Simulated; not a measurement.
# H3S+ (triplet): one geometry, many settings at scale of all distances = 1.278

What do other methods and options give for H3S+ (triplet) at this geometry, and how long do they take?

Program: an electronic-structure code, Gaussian basis. Level of theory: the settings change from run to run. These are calculated values, not measurements.

14 further runs of the same task are left out: 2 for a known fault of the program, 9 that didn't finish, 3 set aside as unsound or not needed. Runs told in other sessions of the task aren't counted.

## 1. The geometry

The geometry derives from a PBE0/def2-TZVP stationary point (not a proven minimum). All distances are scaled together.

4 atoms, charge 1, spin multiplicity 3.

Atoms are counted from 1 here; the program's logs count them from 0.

No contacts short enough for the rule that draws bonds.

## 2. MP2 on UHF/cc-pVDZ

in.yaml

```yaml
crystal:
  periodic: [false, false, false]
  atoms:
    - {symbol: S, position_ang: [0.000000, -0.049975, 0.000000]}
    - {symbol: H, position_ang: [0.000000, 1.684885, 0.000000]}
    - {symbol: H, position_ang: [0.000000, -0.047533, 1.942722]}
    - {symbol: H, position_ang: [0.000000, -0.047533, -1.942722]}
basis:
  gaussian: {orbitals: cc-pVDZ}
total_charge: 1
magnetization: {spin_polarized: true, initial_magnetization: 2}
correlation: {method: mp2, electrons: outside_noble_gas}
scf: {lower_state_search: light}
```

The run is started by

```console
$ dft run in.yaml --threads 1 --pin off --events-out ev --progress --plain --max-ram 2393MiB
```

The log of the run:

```text
Functional definition: HF
  name "HF"
  cite "Fock, Z. Phys. 61, 126 (1930) doi:10.1007/BF01340294"
  parent pbe
  exchange = exact_x
  correlation = 0
328 factors; integrals over basis functions are off by at most 1.8e-3 eV
mean field evaluation 1: about -10849.0173 eV, gradient 9.1e0 eV
mean field evaluation 2: about -10849.0442 eV, gradient 9.1e0 eV
mean field evaluation 4: about -10850.2438 eV, gradient 2.7e0 eV
mean field evaluation 8: about -10850.5130 eV, gradient 1.8e-2 eV
mean field evaluation 16: about -10850.4533 eV, gradient 8.4e-1 eV
mean field -10850.51298265 eV, -398.7489973707 hartree, gradient 2.2e-6 eV, S^2 2.264267; 2 other end points of the search recorded, 0 dependent functions left out
5 core orbitals not correlated: weight in the atoms' cores, before any rotation towards them, 1.000 or more for the frozen orbitals, at most 0.000 for the correlated occupied ones
reference -10850.51298265 eV, -398.7489973707 hartree; 5, 3 occupied and 23, 25 virtual orbitals, 328 factors
second order -3.17192439 eV of doubles, -0.00000000 eV of singles
Total energy: -10853.68490705 eV, -398.8655634422 hartree
```

It took 0.21 s on 1 thread of AMD EPYC 7B13, shared host.

From the report: ⟨S²⟩ of the determinant 2.264 (pure triplet: 2.00).

## 3. MP2 on UHF/def2-SVPD

in.yaml, as its differences from that of step 2:

```diff
@@ -8,6 +8,7 @@
 basis:
-  gaussian: {orbitals: cc-pVDZ}
+  gaussian: {orbitals: def2-SVPD}
 total_charge: 1
 magnetization: {spin_polarized: true, initial_magnetization: 2}
-correlation: {method: mp2, electrons: outside_noble_gas}
-scf: {lower_state_search: light}
+correlation: {method: mp2, electrons: valence}
+scf: {lower_state_search: off}
+output: {forces: true}
```

The command is unchanged.

The log of the run (excerpt; [...] marks lines left out):

```text
Functional definition: HF
  name "HF"
  cite "Fock, Z. Phys. 61, 126 (1930) doi:10.1007/BF01340294"
  parent pbe
[...]
484 factors; integrals over basis functions are off by at most 1.3e-3 eV
[...]
mean field -10847.16122212 eV, -398.6258224428 hartree, gradient 1.2e-6 eV, S^2 2.261322; 0 other end points of the search recorded, 0 dependent functions left out
5 core orbitals not correlated: weight in the atoms' cores, before any rotation towards them, 1.000 or more for the frozen orbitals, at most 0.000 for the correlated occupied ones
reference -10847.16122212 eV, -398.6258224428 hartree; 5, 3 occupied and 41, 43 virtual orbitals, 484 factors
second order -3.33540605 eV of doubles, -0.00000000 eV of singles
[...]
Total energy: -10850.49662816 eV, -398.7483963543 hartree
Atom 0 at     0.000000    -0.049975     0.000000 Å, force    -0.000000     4.278249    -0.000000 eV/Å
Atom 1 at     0.000000     1.684885     0.000000 Å, force     0.000000    -4.314005    -0.000000 eV/Å
Atom 2 at     0.000000    -0.047533     1.942722 Å, force    -0.000000     0.017878    -1.862892 eV/Å
Atom 3 at     0.000000    -0.047533    -1.942722 Å, force    -0.000000     0.017878     1.862892 eV/Å
Dipole moment:    -0.000000     0.324092    -0.000000 e Å
Checks for a lower state left out: starts, cluster_reference, orbital_swaps, neighbouring_geometries, increment
```

It took 0.48 s on 1 thread of AMD EPYC 7B13, shared host.

From the report: ⟨S²⟩ of the determinant 2.261 (pure triplet: 2.00).

## 4. MRCISD+Q(2,4)/6-31G*

in.yaml

```yaml
crystal:
  periodic: [false, false, false]
  atoms:
    - {symbol: S, position_ang: [0.000000, -0.049975, 0.000000]}
    - {symbol: H, position_ang: [0.000000, 1.684885, 0.000000]}
    - {symbol: H, position_ang: [0.000000, -0.047533, 1.942722]}
    - {symbol: H, position_ang: [0.000000, -0.047533, -1.942722]}
basis:
  gaussian: {orbitals: "6-31G*"}
total_charge: 1
magnetization: {spin_polarized: false, initial_magnetization: 2}
correlation: {method: fic_mrcisd_q, electrons: valence, active_space: {window: {electrons: 2, orbitals: 4}}}
```

Same command.

The log of the run (excerpt; [...] marks lines left out):

```text
Functional definition: HF
  name "HF"
  cite "Fock, Z. Phys. 61, 126 (1930) doi:10.1007/BF01340294"
  parent pbe
[...]
264 factors; integrals over basis functions are off by at most 6.8e-4 eV
[...]
mean field -10848.67702713 eV, -398.6815272497 hartree, gradient 2.1e-6 eV, S^2 2.000000; 2 other end points of the search recorded, 0 dependent functions left out
reference -10848.55513055 eV, -398.6770476330 hartree; 10, 8 occupied and 15, 17 virtual orbitals, 264 factors
state -10848.68760695 eV, -398.6819160507 hartree
contracted CI cycle   1: correlation 0.00000000 eV, 0.0000000000 hartree, residual 1.45e1 eV
contracted CI cycle   2: correlation -3.87753236 eV, -0.1424966860 hartree, residual 3.40e0 eV
contracted CI cycle   3: correlation -4.18455218 eV, -0.1537794561 hartree, residual 1.45e0 eV
contracted CI cycle   4: correlation -4.23914350 eV, -0.1557856501 hartree, residual 6.01e-1 eV
contracted CI cycle   5: correlation -4.24672328 eV, -0.1560642020 hartree, residual 2.15e-1 eV
contracted CI cycle   6: correlation -4.24777570 eV, -0.1561028779 hartree, residual 7.84e-2 eV
contracted CI cycle   7: correlation -4.24791445 eV, -0.1561079768 hartree, residual 2.72e-2 eV
contracted CI cycle   8: correlation -4.24793163 eV, -0.1561086081 hartree, residual 9.78e-3 eV
contracted CI cycle   9: correlation -4.24793386 eV, -0.1561086901 hartree, residual 3.69e-3 eV
contracted CI cycle  10: correlation -4.24793416 eV, -0.1561087009 hartree, residual 1.30e-3 eV
contracted CI cycle  11: correlation -4.24793419 eV, -0.1561087023 hartree, residual 4.65e-4 eV
state -10848.68760695 eV, -398.6819160507 hartree; corrected -10853.51420258 eV, -398.8592901685 hartree
Total energy: -10853.51420258 eV, -398.8592901685 hartree
```

It took 1.3 s on 1 thread of AMD EPYC 7B13, shared host.

From the report: 8 determinants; active occupations 1.00, 1.00, 0.00, 0.00.

## 5. CCSDT(Q)/B on ROHF/6-31G

in.yaml, as its differences from that of step 4:

```diff
@@ -8,5 +8,5 @@
 basis:
-  gaussian: {orbitals: "6-31G*"}
+  gaussian: {orbitals: 6-31G}
 total_charge: 1
 magnetization: {spin_polarized: false, initial_magnetization: 2}
-correlation: {method: fic_mrcisd_q, electrons: valence, active_space: {window: {electrons: 2, orbitals: 4}}}
+correlation: {method: ccsdt_q_b, electrons: all}
```

The command is unchanged.

The log of the run (excerpt; [...] marks lines left out):

```text
Functional definition: HF
  name "HF"
  cite "Fock, Z. Phys. 61, 126 (1930) doi:10.1007/BF01340294"
  parent pbe
[...]
389 factors; integrals over basis functions are off by at most 1.0e-7 eV
[...]
mean field -10848.07866529 eV, -398.6595378575 hartree, gradient 2.0e-6 eV, S^2 2.000000; 6 other end points of the search recorded, 0 dependent functions left out
[...]
determinant -10848.07866529 eV, -398.6595378575 hartree, with singles and doubles -10851.15452537 eV, -398.7725736305 hartree
determinant -10847.95383892 eV, -398.6549505731 hartree, with singles and doubles -10851.16586558 eV, -398.7729903757 hartree
determinant -10846.35247725 eV, -398.5961016170 hartree, with singles and doubles -10848.30790327 eV, -398.6679621981 hartree
determinant -10845.13768052 eV, -398.5514586609 hartree, with singles and doubles -10847.97891057 eV, -398.6558719392 hartree
determinant -10845.10942199 eV, -398.5504201788 hartree, with singles and doubles -10848.02156505 eV, -398.6574394625 hartree
determinant -10848.07866529 eV, -398.6595378575 hartree, with singles and doubles -10851.15588559 eV, -398.7726236180 hartree
determinant -10847.95383892 eV, -398.6549505731 hartree, with singles and doubles -10851.16086204 eV, -398.7728064991 hartree
reference -10847.95383892 eV, -398.6549505731 hartree; 10, 8 occupied and 9, 11 virtual orbitals, 389 factors
second order -2.03949505 eV of doubles, -0.24603007 eV of singles
cycle   1  -2.55049622 eV  change   -6.1e-1 eV  update   9.3e-2
[...]
cycle  20  -3.26524880 eV  change    2.8e-7 eV  update   1.7e-7
perturbative correction -0.00233523 eV, -0.0000858181 hartree
WARN: these amplitudes may be one of several solutions (largest doubles amplitude 0.25, level shift 3.66 eV)
Total energy: -10851.22142295 eV, -398.7750320712 hartree
```

It took 21 s on 1 thread of AMD EPYC 7B13, shared host; peak memory 0.35 GiB.

From the report: correlation -3.2676 eV; T1 0.026; largest double amplitude 0.25. The report flags that the cluster equations may have other roots.

## 6. NEVPT2(4,10)/6-31G

in.yaml, as its differences from that of step 5:

```diff
@@ -11,2 +11,3 @@
 magnetization: {spin_polarized: false, initial_magnetization: 2}
-correlation: {method: ccsdt_q_b, electrons: all}
+correlation: {method: sc_nevpt2, electrons: outside_noble_gas, active_space: {window: {electrons: 4, orbitals: 10}, states: [{multiplicity: 3, weights: [0.5, 0.5, 1]}]}}
+output: {forces: true}
```

Same command.

The log of the run (excerpt; [...] marks lines left out):

```text
Functional definition: HF
  name "HF"
  cite "Fock, Z. Phys. 61, 126 (1930) doi:10.1007/BF01340294"
  parent pbe
[...]
389 factors; integrals over basis functions are off by at most 1.0e-7 eV
[...]
mean field -10848.07866529 eV, -398.6595378575 hartree, gradient 2.0e-6 eV, S^2 2.000000; 2 other end points of the search recorded, 0 dependent functions left out
reference -10847.95383892 eV, -398.6549505731 hartree; 10, 8 occupied and 9, 11 virtual orbitals, 389 factors
state -10849.64174208 eV, -398.7169798702 hartree
state -10846.91739765 eV, -398.6168620589 hartree
state -10846.63725074 eV, -398.6065668498 hartree
state -10849.64174208 eV, -398.7169798702 hartree; corrected -10850.59625085 eV, -398.7520574204 hartree
state -10846.91739765 eV, -398.6168620589 hartree; corrected -10847.85264683 eV, -398.6512318325 hartree
state -10846.63725074 eV, -398.6065668498 hartree; corrected -10847.63341774 eV, -398.6431753119 hartree
[...]
Total energy: -10848.42893329 eV, -398.6724099692 hartree
Atom 0 at     0.000000    -0.049975     0.000000 Å, force     0.000000     3.451363     0.000000 eV/Å
Atom 1 at     0.000000     1.684885     0.000000 Å, force    -0.000000    -3.338239     0.000000 eV/Å
Atom 2 at     0.000000    -0.047533     1.942722 Å, force    -0.000000    -0.056562     0.703134 eV/Å
Atom 3 at     0.000000    -0.047533    -1.942722 Å, force     0.000000    -0.056562    -0.703134 eV/Å
Dipole moment:     0.000000     0.386375    -0.000000 e Å
```

Run time: 18 s. Hardware: 1 thread of AMD EPYC 7B13, shared host.

From the report: 464 determinants; active occupations (of the averaged states) 1.46, 1.33, 0.95, 0.24, 0.00, 0.00, 0.00, 0.00, 0.00, 0.00.

## 7. The runs in one table

 † marks a result that the program doubts.

| level | correlated | functions | energy (eV) | time |
| --- | --- | --- | --- | --- |
| MP2 on UHF/cc-pVDZ | outside noble gas | 33 | -10853.6849 | 0.21 s |
| MP2 on UHF/def2-SVPD | valence | 51 | -10850.4966 | 0.48 s |
| MRCISD+Q(2,4)/6-31G* | valence | 25 | -10853.5142 | 1.3 s |
| CCSDT(Q)/B on ROHF/6-31G † | all | 19 | -10851.2214 | 21 s |
| NEVPT2(4,10)/6-31G (mean of several states) | outside noble gas | 19 | -10848.4289 | 18 s |

## 8. Summary of results

```
quantity                             value
    runs                                 5
quickest        MP2 on UHF/cc-pVDZ, 0.21 s
 slowest  CCSDT(Q)/B on ROHF/6-31G †, 21 s
```

**Reading.** Total energies in different bases, with other cores or another treatment of relativity can't be set against each other. CCSDT(Q)/B on ROHF/6-31G † took 100 times as long as MP2 on UHF/cc-pVDZ; the jobs differ in more than the method.
